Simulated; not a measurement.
### Question
PbCl$_{2}$ in space group Pnma (No. 62; Pb on 4c, Cl on 4c, Cl on 4c) is relaxed with PBE (plane waves, PAW). What lattice parameters of the conventional cell result?

### Answer
a = 7.801 Å, b = 4.580 Å, c = 9.479 Å.

### Question
Give the free coordinates with the occupied sites.

### Answer
In one choice of origin and axes:

```json
[
 {"atom": "Pb", "site": "4c", "symmetry": ".m.", "x": "0.2349", "y": "0.2500", "z": "0.9214"},
 {"atom": "Cl", "site": "4c", "symmetry": ".m.", "x": "0.1415", "y": "0.2500", "z": "0.5847"},
 {"atom": "Cl", "site": "4c", "symmetry": ".m.", "x": "0.0081", "y": "0.2500", "z": "0.1521"}
]
```

### Question
Is it a metal or does it have a gap at this level?

### Answer
A gap of 3.75 eV, indirect.

Measured, for comparison: gap (eV) 4.86 [temperature not stated; as given in arXiv:1606.03425] against 3.75 (no spin–orbit coupling). The calculation is for a static lattice.

The cell is a constructed one: a structure type filled with these elements; the Crystallography Open Database files this formula in space group No. 62, but the cells were not matched. Whether it is the stable phase at ambient conditions was not checked. The cell was relaxed with PBE under the symmetry of its start; whether a distortion lowers the energy is not shown. Scalar-relativistic: spin–orbit coupling is off unless named, which matters more the heavier the elements.

Potentials: the later of the program's two PAW sets.
